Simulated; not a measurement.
According to DFT-PBE with PAW potentials, Ca in the fcc (Cu type) structure (Fm-3m) relaxes to a = 5.526 Å. Ca has 12 nearest neighbours from 3.91 Å (cuboctahedral).

Electronic character: metallic (no gap).

The bulk modulus is 17.4 GPa. The relaxed-ion elastic constants in GPa are C11 = 22.2, C12 = 15.1, C44 = 15.7. The elastic constants imply a Debye temperature near 225 K.

Measured, for comparison: a (Å) 5.553 [static lattice; 0 K; as given in Gábor I. Csonka, John P. Perdew, Adrienn Ruzsinszky et al., Physical Review B (2009), arXiv:0903.4037] against 5.526; B₀ (GPa) 18.6 [static lattice; 0 K; sources disagree; as given in H. Levämäki, M. P. J. Punkkinen, K. Kokko et al., Physical Review B (2014), arXiv:1402.3671] against 17.4; C44 (GPa) 16.0 [temperature not stated; as given in Travis E. Jones, Mark E. Eberhart, Dennis P. Clougherty, Physical Review Letters (2010), arXiv:1012.0803] against 15.7. The calculation is for a static lattice.

Symmetry was held in the PBE relaxation. As this level gives no gap, shear constants depend on the k-mesh and smearing (Fermi–Dirac, 0.1 eV here).

Potentials: the later of the program's two PAW sets.
